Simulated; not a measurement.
Computed properties of SnS

SnS:
```xyz
8
Lattice="8.0121 0.0000 0.0000 0.0000 3.9668 0.0000 0.0000 0.0000 5.8527" Properties=species:S:1:pos:R:3 pbc="T T T"
Sn     4.8802     0.9917     4.0304
Sn     0.8742     0.9917     4.7487
Sn     3.1318     2.9751     1.8223
Sn     7.1378     2.9751     1.1040
S      5.3481     0.9917     0.7715
S      1.3421     0.9917     2.1549
S      2.6640     2.9751     5.0812
S      6.6700     2.9751     3.6978
```

Space group Pnma (No. 62); conventional cell a = 8.0121 Å, b = 3.9668 Å, c = 5.8527 Å, α = β = γ = 90.00°.

Method: plane-wave PAW PBEsol. Geometry: relaxed at this level of theory. Other levels are named where they apply.

### Cell and energy

```
Property                                                       Value
-----------------------------------------------------  -------------
Volume per atom                                             23.25 Å³
Density                                                   5.38 g/cm³
Formation energy from the elements (no fitted shifts)  -0.48 eV/atom
```

### Electronic structure

```
Item                                                                                                        Value
------------------------------------  ---------------------------------------------------------------------------
Electronic character                  no gap, with almost no states at the Fermi level (zero-gap or semimetallic)
Density of states at the Fermi level                                 0.00 states/eV per atom (mean over ±0.08 eV)
HSE06 gap on the PBEsol cell              0.52 eV (a hybrid on a coarse mesh can open a false gap in a semimetal)
Gap with spin–orbit coupling                                                                      none (metallic)
```

### Mechanics

```
Quantity                                                                                                                                           Value
--------------------------------------------  ----------------------------------------------------------------------------------------------------------
Bulk modulus (Birch–Murnaghan fit)                                                                                                              392 kbar
Pressure derivative B′                                                                                                                               8.0
Elastic constants (relaxed ions, GPa)         C11 = 48.6, C22 = 83.2, C33 = 97.2, C12 = 33.2, C13 = 21.8, C23 = 29.8, C44 = 27.9, C55 = 27.8, C66 = 46.3
Mechanical stability                                                                                              stable (all eigenvalues of C positive)
Hill bulk and shear moduli                                                                                                             42.2 and 27.9 GPa
Young's modulus                                                                                                                                 68.6 GPa
Poisson's ratio                                                                                                                                     0.23
Debye temperature from the elastic constants                                                                                                       263 K
```

### Phonons

```
Quantity                                       Result
-----------------------------  ----------------------
Highest zone-centre frequency                263 cm⁻¹
Zone-centre stability          no imaginary mode at Γ
```

Measured values beside these (the calculation is for a static lattice, so differences also hold thermal and zero-point effects unless the basis says static lattice):

| quantity | measured | PBEsol | basis and source |
|---|---|---|---|
| gap (eV) | 1.08 | 0.00 (0.00 with spin–orbit coupling) | compiled measured gap; kind and temperature not stated; temperature not stated; as given in Manish Kothakonda, Aaron D. Kaplan, Eric B. Isaacs et al., ACS Materials Au (2022), arXiv:2208.02841 |

The PBEsol relaxation kept the symmetry of its start. The volume moved by 38 % from the start of the relaxation. As this level gives no gap, shear constants depend on the k-mesh and smearing (Fermi–Dirac, 0.1 eV here). As this level gives no gap, phonon frequencies hold no LO–TO term and depend on the k-mesh and smearing (Fermi–Dirac, 0.1 eV here). The references are the lowest solids computed at this level, not always the standard phases. Scalar-relativistic: spin–orbit coupling is off unless named, which matters more the heavier the elements.

Potentials: the later of the program's two PAW sets.
